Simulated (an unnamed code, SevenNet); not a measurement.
## 1T (CdI2-type) HfS2: properties by level of theory

Reference values: lattice constant a 3.635 Å (measured, temperature not stated, not corrected to a static lattice; as tabulated in Björkman (2014), arXiv:1406.2436); lattice parameter c 5.83 Å (measured, temperature not stated, zero-point anharmonic expansion removed (computed with revB86b-DF2); no thermal correction; as tabulated in Björkman (2014), arXiv:1406.2436).

```
level (code)           lattice parameter a (Å)  lattice parameter c (Å)
---------------------  -----------------------  -----------------------
SevenNet-0                               3.645                    6.494
revPBE (unnamed code)                            [?]                    8.386
HSE06-D3(BJ) (unnamed code)                      [?]                    5.681
PBE0-D4 (unnamed code)                         3.619                      [?]
```

Q: Fill in the missing entries.

A: 
- revPBE (unnamed code), lattice parameter a (Å): 3.679
- HSE06-D3(BJ) (unnamed code), lattice parameter a (Å): 3.598
- PBE0-D4 (unnamed code), lattice parameter c (Å): 5.854

Differences from the reference values (errors of the level alone only where the reference is corrected to a static lattice):

```
level         lattice constant a (%)  lattice parameter c (%)
------------  ----------------------  -----------------------
SevenNet-0                     +0.28                    +11.4
revPBE                         +1.21                      +44
HSE06-D3(BJ)                   -1.02                    -2.56
PBE0-D4                        -0.44                    +0.41
```

Nearest: lattice constant a, not ranked (reference at room or unstated temperature); lattice parameter c, not ranked (reference at room or unstated temperature).

Machine-learned potentials (SevenNet-0) are trained on DFT data: a solid inside that data is no test of them.

Caveats: for a layered or molecular solid the relaxed cell lies over 5 % above the published volume, where the minimum can be shallow (revPBE, SevenNet-0); the cell comes from a level without a dispersion term, which matters for the spacing of layers, chains or molecules (revPBE, and SevenNet-0 through its PBE training data). The unnamed code's density-functional and Hartree–Fock values are scalar-relativistic unless marked +SOC, with PAW data made under PBE.

Differences are worked out from the printed values.

Computed values are for the static lattice.
